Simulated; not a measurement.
**BS (doublet): PBE, BLYP, r2SCAN, B97M-V, PBE0, B3LYP, wB97M-V, B2PLYP over vertical spin and charge gaps, def2-QZVPP**

Aim: run BS (doublet) with these functionals over vertical spin and charge gaps, and hold them against the top wave-function level at the same points.

Program: an electronic-structure code, Gaussian basis. Level of theory: def2-QZVPP, all electrons in the functionals, frozen cores in the correlation of double hybrids and RPA. These are calculated values, not measurements.

The runs, in order: PBE, BLYP, r2SCAN, B97M-V, PBE0, B3LYP, wB97M-V, B2PLYP, at charge 0, doublet; charge 0, quartet; charge 1, singlet; charge 1, triplet.

2 further runs of the same task are left out: 2 set aside as unsound or not needed.

## 1. The geometry

The geometry is a PBE0/def2-TZVP stationary point (not a proven minimum).

2 atoms, charge 0, spin multiplicity 2.

Atoms are counted from 1 here; the program's logs count them from 0.

Bond lengths: B1–S2 1.608 Å.

No dispersion term is added; B97M-V, wB97M-V hold VV10 nonlocal correlation. B3LYP takes the VWN-RPA correlation.

The geometry shown and the zero of energy belong to the point charge 0, doublet. The yardstick, UCCSD(T), and other wave-function levels (R restricted, U unrestricted, valence and pair active spaces) come from earlier runs.

## 2. PBE, charge 0, doublet

File in.yaml:

```yaml
crystal:
  periodic: [false, false, false]
  atoms:
    - {symbol: B, position_ang: [0.000000, 0.000000, 0.000000]}
    - {symbol: S, position_ang: [0.000000, 0.000000, 1.607700]}
basis:
  gaussian: {orbitals: "def2-QZVPP.json"}
magnetization: {spin_polarized: true, initial_magnetization: 1}
hamiltonian: {xc: {name: PBE}}
output: {orbitals: {seedname: orbitals}}
```

Launch:

```
> dft run in.yaml --threads 1 --pin off --events-out ev --progress --plain --max-ram 2393MiB
```

Log:

```text
Functional definition: PBE
  name "PBE"
  cite "Perdew, Burke & Ernzerhof, Phys. Rev. Lett. 77, 3865 (1996) doi:10.1103/PhysRevLett.77.3865"
  parent pbe
  parameter kappa = 0.804
  parameter beta = 0.06672455060314922
  exchange = pbe_x(kappa = kappa, mu = beta*pi^2/3)
  correlation = pbe_c(beta = beta)
517 factors; their error is unknown
mean field evaluation 1: about -11502.7922 eV, gradient 1.9e1 eV
mean field evaluation 2: about -11500.5331 eV, gradient 2.7e1 eV
mean field evaluation 4: about -11504.7978 eV, gradient 1.1e0 eV
mean field evaluation 8: about -11504.7994 eV, gradient 4.9e-2 eV
mean field -11504.79943125 eV, -422.7935808651 hartree, gradient 3.1e-5 eV, S^2 0.764469; 0 other end points of the search recorded, 0 dependent functions left out
reference -11504.79946258 eV, -422.7935820168 hartree; 11, 10 occupied and 116, 117 virtual orbitals, 517 factors
Total energy: -11504.79946258 eV, -422.7935820168 hartree
```

Run time: 1.6 s. Hardware: 1 thread of Arm Neoverse V2, shared host.

From the report: ⟨S²⟩ of the determinant 0.764 (pure doublet: 0.75).

## 3. PBE, charge 0, quartet

in.yaml: that of step 2 with these lines changed.

```diff
@@ -7,3 +7,3 @@
   gaussian: {orbitals: "def2-QZVPP.json"}
-magnetization: {spin_polarized: true, initial_magnetization: 1}
+magnetization: {spin_polarized: true, initial_magnetization: 3}
 hamiltonian: {xc: {name: PBE}}
```

Launched as before.

Log, cut to the lines that bear on the results:

```text
Functional definition: PBE
  name "PBE"
  cite "Perdew, Burke & Ernzerhof, Phys. Rev. Lett. 77, 3865 (1996) doi:10.1103/PhysRevLett.77.3865"
  parent pbe
[...]
517 factors; their error is unknown
[...]
mean field -11500.52783744 eV, -422.6366026882 hartree, gradient 8.8e-6 eV, S^2 3.759027; 6 other end points of the search recorded, 0 dependent functions left out
reference -11500.52787288 eV, -422.6366039907 hartree; 12, 9 occupied and 115, 118 virtual orbitals, 517 factors
Total energy: -11500.52787288 eV, -422.6366039907 hartree
```

Run time: 6 s. Hardware: 1 thread of Arm Neoverse V2, shared host.

From the report: ⟨S²⟩ of the determinant 3.759 (pure quartet: 3.75).

From charge 0, doublet: +98.5 kcal/mol.

## 4. PBE, charge 1, singlet

in.yaml: that of step 3 with these lines changed.

```diff
@@ -7,3 +7,4 @@
   gaussian: {orbitals: "def2-QZVPP.json"}
-magnetization: {spin_polarized: true, initial_magnetization: 3}
+total_charge: 1
+magnetization: {spin_polarized: true, initial_magnetization: 0}
 hamiltonian: {xc: {name: PBE}}
```

Same command.

Log, cut to the lines that bear on the results:

```text
Functional definition: PBE
  name "PBE"
  cite "Perdew, Burke & Ernzerhof, Phys. Rev. Lett. 77, 3865 (1996) doi:10.1103/PhysRevLett.77.3865"
  parent pbe
[...]
517 factors; their error is unknown
[...]
mean field -11493.61661696 eV, -422.3826200202 hartree, gradient 5.4e-6 eV, S^2 0.407983; 16 other end points of the search recorded, 0 dependent functions left out
reference -11493.61665028 eV, -422.3826212446 hartree; 10, 10 occupied and 117, 117 virtual orbitals, 517 factors
Total energy: -11493.61665028 eV, -422.3826212446 hartree
```

It took 13 s on 1 thread of Arm Neoverse V2, shared host.

From the report: ⟨S²⟩ of the determinant 0.408 (pure singlet: 0.00).

From charge 0, doublet: +257.9 kcal/mol.

## 5. PBE, charge 1, triplet

in.yaml: that of step 4 with these lines changed.

```diff
@@ -8,3 +8,3 @@
 total_charge: 1
-magnetization: {spin_polarized: true, initial_magnetization: 0}
+magnetization: {spin_polarized: true, initial_magnetization: 2}
 hamiltonian: {xc: {name: PBE}}
```

Launched as before.

Log, cut to the lines that bear on the results:

```text
Functional definition: PBE
  name "PBE"
  cite "Perdew, Burke & Ernzerhof, Phys. Rev. Lett. 77, 3865 (1996) doi:10.1103/PhysRevLett.77.3865"
  parent pbe
[...]
517 factors; their error is unknown
[...]
mean field -11493.42832063 eV, -422.3757002577 hartree, gradient 1.3e-5 eV, S^2 2.006430; 1 other end points of the search recorded, 0 dependent functions left out
reference -11493.42835626 eV, -422.3757015671 hartree; 11, 9 occupied and 116, 118 virtual orbitals, 517 factors
Total energy: -11493.42835626 eV, -422.3757015671 hartree
```

It took 2.7 s on 1 thread of Arm Neoverse V2, shared host.

From the report: ⟨S²⟩ of the determinant 2.006 (pure triplet: 2.00).

From charge 0, doublet: +262.2 kcal/mol.

## 6. BLYP, charge 0, doublet

File in.yaml:

```yaml
crystal:
  periodic: [false, false, false]
  atoms:
    - {symbol: B, position_ang: [0.000000, 0.000000, 0.000000]}
    - {symbol: S, position_ang: [0.000000, 0.000000, 1.607700]}
basis:
  gaussian: {orbitals: "def2-QZVPP.json"}
magnetization: {spin_polarized: true, initial_magnetization: 1}
hamiltonian: {xc: {name: BLYP}}
```

Same command.

Log, cut to the lines that bear on the results:

```text
Functional definition: BLYP
  name "BLYP"
  cite "Becke, Phys. Rev. A 38, 3098 (1988) doi:10.1103/PhysRevA.38.3098"
  cite "Lee, Yang & Parr, Phys. Rev. B 37, 785 (1988) doi:10.1103/PhysRevB.37.785"
[...]
517 factors; their error is unknown
[...]
mean field -11510.41762880 eV, -423.0000458170 hartree, gradient 2.7e-5 eV, S^2 0.758520; 0 other end points of the search recorded, 0 dependent functions left out
reference -11510.41786159 eV, -423.0000543720 hartree; 11, 10 occupied and 116, 117 virtual orbitals, 517 factors
Total energy: -11510.41786159 eV, -423.0000543720 hartree
```

Wall time 1.9 s (1 thread of Arm Neoverse V2, shared host).

From the report: ⟨S²⟩ of the determinant 0.759 (pure doublet: 0.75).

## 7. BLYP, charge 0, quartet

in.yaml: that of step 6 with these lines changed.

```diff
@@ -7,3 +7,3 @@
   gaussian: {orbitals: "def2-QZVPP.json"}
-magnetization: {spin_polarized: true, initial_magnetization: 1}
+magnetization: {spin_polarized: true, initial_magnetization: 3}
 hamiltonian: {xc: {name: BLYP}}
```

The command is unchanged.

Log, cut to the lines that bear on the results:

```text
Functional definition: BLYP
  name "BLYP"
  cite "Becke, Phys. Rev. A 38, 3098 (1988) doi:10.1103/PhysRevA.38.3098"
  cite "Lee, Yang & Parr, Phys. Rev. B 37, 785 (1988) doi:10.1103/PhysRevB.37.785"
[...]
517 factors; their error is unknown
[...]
mean field -11506.03483586 eV, -422.8389811474 hartree, gradient 5.8e-6 eV, S^2 3.755566; 7 other end points of the search recorded, 0 dependent functions left out
reference -11506.03507399 eV, -422.8389898986 hartree; 12, 9 occupied and 115, 118 virtual orbitals, 517 factors
Total energy: -11506.03507399 eV, -422.8389898986 hartree
```

Run time: 6.5 s. Hardware: 1 thread of Arm Neoverse V2, shared host.

From the report: ⟨S²⟩ of the determinant 3.756 (pure quartet: 3.75).

From charge 0, doublet: +101.1 kcal/mol.

## 8. BLYP, charge 1, singlet

in.yaml: that of step 7 with these lines changed.

```diff
@@ -7,3 +7,4 @@
   gaussian: {orbitals: "def2-QZVPP.json"}
-magnetization: {spin_polarized: true, initial_magnetization: 3}
+total_charge: 1
+magnetization: {spin_polarized: true, initial_magnetization: 0}
 hamiltonian: {xc: {name: BLYP}}
```

The command is unchanged.

Log, cut to the lines that bear on the results:

```text
Functional definition: BLYP
  name "BLYP"
  cite "Becke, Phys. Rev. A 38, 3098 (1988) doi:10.1103/PhysRevA.38.3098"
  cite "Lee, Yang & Parr, Phys. Rev. B 37, 785 (1988) doi:10.1103/PhysRevB.37.785"
[...]
517 factors; their error is unknown
[...]
mean field -11499.41616915 eV, -422.5957496320 hartree, gradient 3.8e-6 eV, S^2 0.423581; 18 other end points of the search recorded, 0 dependent functions left out
reference -11499.41641661 eV, -422.5957587260 hartree; 10, 10 occupied and 117, 117 virtual orbitals, 517 factors
Total energy: -11499.41641661 eV, -422.5957587260 hartree
```

It took 16 s on 1 thread of Arm Neoverse V2, shared host.

From the report: ⟨S²⟩ of the determinant 0.424 (pure singlet: 0.00).

From charge 0, doublet: +253.7 kcal/mol.

## 9. BLYP, charge 1, triplet

in.yaml: that of step 8 with these lines changed.

```diff
@@ -8,3 +8,3 @@
 total_charge: 1
-magnetization: {spin_polarized: true, initial_magnetization: 0}
+magnetization: {spin_polarized: true, initial_magnetization: 2}
 hamiltonian: {xc: {name: BLYP}}
```

The command is unchanged.

Log, cut to the lines that bear on the results:

```text
Functional definition: BLYP
  name "BLYP"
  cite "Becke, Phys. Rev. A 38, 3098 (1988) doi:10.1103/PhysRevA.38.3098"
  cite "Lee, Yang & Parr, Phys. Rev. B 37, 785 (1988) doi:10.1103/PhysRevB.37.785"
[...]
517 factors; their error is unknown
[...]
mean field -11499.20028463 eV, -422.5878160222 hartree, gradient 3.5e-5 eV, S^2 2.004059; 1 other end points of the search recorded, 0 dependent functions left out
reference -11499.20053471 eV, -422.5878252124 hartree; 11, 9 occupied and 116, 118 virtual orbitals, 517 factors
Total energy: -11499.20053471 eV, -422.5878252124 hartree
```

Run time: 2.8 s. Hardware: 1 thread of Arm Neoverse V2, shared host.

From the report: ⟨S²⟩ of the determinant 2.004 (pure triplet: 2.00).

From charge 0, doublet: +258.7 kcal/mol.

## 10. r2SCAN, charge 0, doublet

File in.yaml:

```yaml
crystal:
  periodic: [false, false, false]
  atoms:
    - {symbol: B, position_ang: [0.000000, 0.000000, 0.000000]}
    - {symbol: S, position_ang: [0.000000, 0.000000, 1.607700]}
basis:
  gaussian: {orbitals: "def2-QZVPP.json"}
magnetization: {spin_polarized: true, initial_magnetization: 1}
hamiltonian: {xc: {name: r2SCAN}}
```

The command is unchanged.

Log, cut to the lines that bear on the results:

```text
Functional definition: r2SCAN
  name "r2SCAN"
  cite "Furness, Kaplan, Ning, Perdew & Sun, J. Phys. Chem. Lett. 11, 8208 (2020) doi:10.1021/acs.jpclett.0c02405"
  cite "Furness, Kaplan, Ning, Perdew & Sun, J. Phys. Chem. Lett. 11, 9248 (2020) doi:10.1021/acs.jpclett.0c03077"
  parent r2scan
[...]
517 factors; their error is unknown
[...]
mean field -11509.38528250 eV, -422.9621077905 hartree, gradient 3.2e-5 eV, S^2 0.773936; 0 other end points of the search recorded, 0 dependent functions left out
reference -11509.38529524 eV, -422.9621082587 hartree; 11, 10 occupied and 116, 117 virtual orbitals, 517 factors
Total energy: -11509.38529524 eV, -422.9621082587 hartree
```

Wall time 4.3 s (1 thread of Arm Neoverse V2, shared host).

From the report: ⟨S²⟩ of the determinant 0.774 (pure doublet: 0.75).

## 11. r2SCAN, charge 0, quartet

in.yaml: that of step 10 with these lines changed.

```diff
@@ -7,3 +7,3 @@
   gaussian: {orbitals: "def2-QZVPP.json"}
-magnetization: {spin_polarized: true, initial_magnetization: 1}
+magnetization: {spin_polarized: true, initial_magnetization: 3}
 hamiltonian: {xc: {name: r2SCAN}}
```

The command is unchanged.

Log, cut to the lines that bear on the results:

```text
Functional definition: r2SCAN
  name "r2SCAN"
  cite "Furness, Kaplan, Ning, Perdew & Sun, J. Phys. Chem. Lett. 11, 8208 (2020) doi:10.1021/acs.jpclett.0c02405"
  cite "Furness, Kaplan, Ning, Perdew & Sun, J. Phys. Chem. Lett. 11, 9248 (2020) doi:10.1021/acs.jpclett.0c03077"
  parent r2scan
[...]
517 factors; their error is unknown
[...]
mean field -11505.29814282 eV, -422.8119081774 hartree, gradient 2.6e-5 eV, S^2 3.763399; 6 other end points of the search recorded, 0 dependent functions left out
reference -11505.29815750 eV, -422.8119087168 hartree; 12, 9 occupied and 115, 118 virtual orbitals, 517 factors
Total energy: -11505.29815750 eV, -422.8119087168 hartree
```

It took 13 s on 1 thread of Arm Neoverse V2, shared host.

From the report: ⟨S²⟩ of the determinant 3.763 (pure quartet: 3.75).

From charge 0, doublet: +94.3 kcal/mol.

## 12. r2SCAN, charge 1, singlet

in.yaml: that of step 11 with these lines changed.

```diff
@@ -7,3 +7,4 @@
   gaussian: {orbitals: "def2-QZVPP.json"}
-magnetization: {spin_polarized: true, initial_magnetization: 3}
+total_charge: 1
+magnetization: {spin_polarized: true, initial_magnetization: 0}
 hamiltonian: {xc: {name: r2SCAN}}
```

The command is unchanged.

Log, cut to the lines that bear on the results:

```text
Functional definition: r2SCAN
  name "r2SCAN"
  cite "Furness, Kaplan, Ning, Perdew & Sun, J. Phys. Chem. Lett. 11, 8208 (2020) doi:10.1021/acs.jpclett.0c02405"
  cite "Furness, Kaplan, Ning, Perdew & Sun, J. Phys. Chem. Lett. 11, 9248 (2020) doi:10.1021/acs.jpclett.0c03077"
  parent r2scan
[...]
517 factors; their error is unknown
[...]
mean field -11497.99572443 eV, -422.5435492513 hartree, gradient 8.8e-6 eV, S^2 0.772775; 15 other end points of the search recorded, 0 dependent functions left out
reference -11497.99573648 eV, -422.5435496943 hartree; 10, 10 occupied and 117, 117 virtual orbitals, 517 factors
Total energy: -11497.99573648 eV, -422.5435496943 hartree
```

It took 46 s on 1 thread of Arm Neoverse V2, shared host.

From the report: ⟨S²⟩ of the determinant 0.773 (pure singlet: 0.00). The determinant is far from a pure spin state, so its energy mixes those of several spin states (harmless only where they are near-degenerate, as at dissociation).

From charge 0, doublet: +262.6 kcal/mol.

## 13. r2SCAN, charge 1, triplet

in.yaml: that of step 12 with these lines changed.

```diff
@@ -8,3 +8,3 @@
 total_charge: 1
-magnetization: {spin_polarized: true, initial_magnetization: 0}
+magnetization: {spin_polarized: true, initial_magnetization: 2}
 hamiltonian: {xc: {name: r2SCAN}}
```

Launched as before.

Log, cut to the lines that bear on the results:

```text
Functional definition: r2SCAN
  name "r2SCAN"
  cite "Furness, Kaplan, Ning, Perdew & Sun, J. Phys. Chem. Lett. 11, 8208 (2020) doi:10.1021/acs.jpclett.0c02405"
  cite "Furness, Kaplan, Ning, Perdew & Sun, J. Phys. Chem. Lett. 11, 9248 (2020) doi:10.1021/acs.jpclett.0c03077"
  parent r2scan
[...]
517 factors; their error is unknown
[...]
mean field -11498.06679970 eV, -422.5461612195 hartree, gradient 1.6e-5 eV, S^2 2.010938; 1 other end points of the search recorded, 0 dependent functions left out
reference -11498.06681211 eV, -422.5461616755 hartree; 11, 9 occupied and 116, 118 virtual orbitals, 517 factors
Total energy: -11498.06681211 eV, -422.5461616755 hartree
```

Wall time 6 s (1 thread of Arm Neoverse V2, shared host).

From the report: ⟨S²⟩ of the determinant 2.011 (pure triplet: 2.00).

From charge 0, doublet: +261.0 kcal/mol.

[end of part 1 of 3]
